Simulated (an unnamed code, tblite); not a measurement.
**2H-SiC, band gap**

Reference value: 3.33 eV (measured, temperature not stated, no zero-point or thermal correction; as tabulated in Deguchi et al. (2016), arXiv:1512.06930).

```tsv
level (code)	value (eV)	cell (Å³/atom)	difference (eV)
IPEA1-xTB (tblite)	2.50	10.79	-0.83
LDA (unnamed code)	2.14 (indirect)	10.34	-1.19
PBE (unnamed code)	2.25 (indirect)	10.34	-1.08
PBEsol (unnamed code)	2.10 (indirect)	10.34	-1.23
rVV10 (unnamed code)	2.49	10.61	-0.84
r²SCAN (unnamed code)	2.62 (indirect)	10.34	-0.71
HSE06 (unnamed code)	3.13 (indirect)	10.34	-0.20
PBE0 (unnamed code)	3.85 (indirect)	10.34	+0.52
Hartree–Fock (unnamed code)	9.58 (indirect)	10.34	+6.25
G0W0@HSE06+SOC (unnamed code)	3.69	10.34	+0.36
G0W0@PBE+SOC (unnamed code)	3.30	10.34	-0.03
G0W0@PBEsol+SOC (unnamed code)	3.31	10.34	-0.02
```

Leaving aside IPEA1-xTB (doubt noted below): Once the reference is moved by up to 0.23 eV (a margin picked here for doubts on the reference and the settings, and for temperature and zero-point motion) and values within 0.03 eV count as equal, the nearest can be G0W0@PBEsol+SOC (-0.02 eV), G0W0@PBE+SOC (-0.03 eV), HSE06 (-0.20 eV) or G0W0@HSE06+SOC (+0.36 eV). Farthest off among them: Hartree–Fock (+6.25 eV).

Density-functional gaps are differences of (generalised) Kohn–Sham levels of a static lattice; semilocal ones lie below quasiparticle gaps as a rule. Measured gaps hold zero-point and thermal shifts unless a correction is named.  IPEA1-xTB, rVV10, HSE06, PBE0, Hartree–Fock: the gap is read on the k mesh or supercell of the run alone and can be too large. IPEA1-xTB: this parameter set was refitted to ionisation energies, not structures. G0W0@HSE06+SOC: GW on a hybrid start was not checked against another program. G0W0@HSE06+SOC, G0W0@PBE+SOC, G0W0@PBEsol+SOC: spin–orbit coupling enters as the shift of the gap found with a semilocal functional. Values are at the measured cell; IPEA1-xTB at the level's own equilibrium cell; rVV10 at the level's own relaxed cell. Cutoffs and k meshes differ between the levels. The unnamed code's density-functional and Hartree–Fock values are scalar-relativistic unless marked +SOC, with PAW data made under PBE.

Differences are worked out from the printed values.

The unnamed code is a quantum-chemistry and plane-wave program.
